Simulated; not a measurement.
According to the unnamed program at the PBEsol level (PAW), GeO$_{2}$ in the rutile structure (P4_2/mnm) relaxes to a = 4.428 Å, c = 2.884 Å. Ge has 6 nearest neighbours from 1.88 Å (octahedral); O has 3 nearest neighbours from 1.88 Å (trigonal planar). Its formation energy from the elements is -1.70 eV/atom, with no fitted shifts.

It is gapped at this level: 1.57 eV (direct). The valence maximum lies at Γ and the conduction minimum at Γ. HSE06 on the same cell gives 3.55 eV. Gap from PBEsol with spin–orbit coupling: 1.57 eV. The electron mass is 0.20, 0.24, 0.24 mₑ (principal values). The hole mass is 1.1, 1.1, 1.8 mₑ (principal values).

The bulk modulus is 217 GPa. The relaxed-ion elastic constants in GPa are C11 = 291, C12 = 172, C13 = 167, C33 = 536, C44 = 142, C66 = 244. The elastic constants imply a Debye temperature near 726 K. Perturbation theory gives ε∞ = 4.36 (xx = yy), 4.67 (zz). Letting the ions move raises it to ε0 = 15.6 (xx = yy), 11.1 (zz). Born charges are Ge +4.23, O -2.12 e. The phonon dispersion is stable (no imaginary branch). Without the LO–TO term the highest mode at Γ lies at 817 cm⁻¹.

Measured, for comparison: gap (eV) 4.68 [direct (forbidden), UV absorption; temperature not stated; as given in Kelsey A. Mengle, Sieun Chae, Emmanouil Kioupakis, Journal of Applied Physics (2019), arXiv:1905.10301] against 1.57 (1.57 with spin–orbit coupling); HSE06 3.55; a (Å) 4.397 [temperature not stated; as given in Shoichiro Saito, Tomoya Ono, Japanese Journal of Applied Physics (2011), arXiv:1008.4998] against 4.428; c (Å) 2.862 [room temperature; as given in Zenji Hiroi, Progress in Solid State Chemistry (2015), arXiv:1503.02262] against 2.884. The calculation is for a static lattice.

The PBEsol relaxation kept the symmetry of its start. The references are the lowest solids computed at this level, not always the standard phases (solids in place of the gases). Spin–orbit coupling is left out wherever it is not named.

Potentials: the later of the program's two PAW sets.
